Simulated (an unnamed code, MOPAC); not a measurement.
# How well does each level of theory give the band gap of black phosphorus?

Reference value: 0.35 eV (measured, temperature not stated, no zero-point or thermal correction; as tabulated in Das et al. (2018), arXiv:1807.05623).

```tsv
level (code)	value (eV)	cell (Å³/atom)
AM1 semi-empirical Hartree-Fock (MOPAC)	4.72	21.59
LDA (unnamed code)	0.00	18.97
PBE (unnamed code)	0.00	18.97
PBEsol (unnamed code)	0.00	18.97
PBE-D4 (unnamed code)	0.00	17.71
rVV10 (unnamed code)	0.05	20.42
r²SCAN (unnamed code)	0.00	18.97
r²SCAN-D4 (unnamed code)	0.02	19.69
B3LYP (VWN-RPA form) (unnamed code)	?	18.97
HSE06 (unnamed code)	?	18.97
r²SCANh (unnamed code)	?	20.62
Hartree–Fock (unnamed code)	?	28.76
```

Task: Complete the blanks.

Result: 
- B3LYP (VWN-RPA form) (unnamed code), value (eV): 0.67 (direct)
- HSE06 (unnamed code), value (eV): 0.13 (direct)
- r²SCANh (unnamed code), value (eV): 0.70 (direct)
- Hartree–Fock (unnamed code), value (eV): 7.06 (direct)

Differences against the reference: AM1 semi-empirical Hartree-Fock (MOPAC) +4.37 eV, LDA -0.35 eV, PBE -0.35 eV, PBEsol -0.35 eV, PBE-D4 -0.35 eV, rVV10 -0.30 eV, r²SCAN -0.35 eV, r²SCAN-D4 -0.33 eV, B3LYP (VWN-RPA form) +0.32 eV, HSE06 -0.22 eV, r²SCANh +0.35 eV, Hartree–Fock +6.71 eV.

Leaving aside AM1 semi-empirical Hartree-Fock (MOPAC) (doubt noted below): Once the reference is moved by up to 0.15 eV (a margin picked here for doubts on the reference and the settings, and for temperature and zero-point motion) and values within 0.03 eV count as equal, the nearest can be HSE06 (-0.22 eV), B3LYP (VWN-RPA form) (+0.32 eV) or r²SCANh (+0.35 eV). Among them Hartree–Fock (+6.71 eV) misses by most. No gap at all, against the measurement: LDA, PBE, PBEsol, PBE-D4, r²SCAN.

Density-functional gaps are differences of (generalised) Kohn–Sham levels of a static lattice; semilocal ones lie below quasiparticle gaps as a rule. Measured gaps hold zero-point and thermal shifts unless a correction is named. A gap of zero means that the bands touch or overlap; how far they overlap is not shown.  AM1 semi-empirical Hartree-Fock (MOPAC): the cell has another shape than the first-principles one, perhaps another minimum in the same group. AM1 semi-empirical Hartree-Fock (MOPAC), PBE-D4, rVV10, r²SCAN-D4: the gap is read on the k mesh or supercell of the run alone and can be too large. AM1 semi-empirical Hartree-Fock (MOPAC): the method was fitted mainly to molecules. AM1 semi-empirical Hartree-Fock (MOPAC): gaps of these semi-empirical methods are Hartree–Fock-like level differences, and their formation enthalpies are fitted 298 K values. r²SCANh, Hartree–Fock: the cell comes from a level without a dispersion term, which matters for the spacing of layers, chains or molecules. Values are at the level's own equilibrium cell; LDA at the measured cell (atoms relaxed with PBEsol); PBE at the measured cell (atoms relaxed with PBEsol); PBEsol at the measured cell (atoms relaxed with PBEsol); r²SCAN at the measured cell (atoms relaxed with PBEsol); B3LYP (VWN-RPA form) at the measured cell (atoms relaxed with PBEsol); HSE06 at the measured cell (atoms relaxed with PBEsol). Cutoffs and k meshes differ between the levels. The unnamed code's density-functional and Hartree–Fock values are scalar-relativistic unless marked +SOC, with PAW data made under PBE.

Differences are worked out from the printed values.
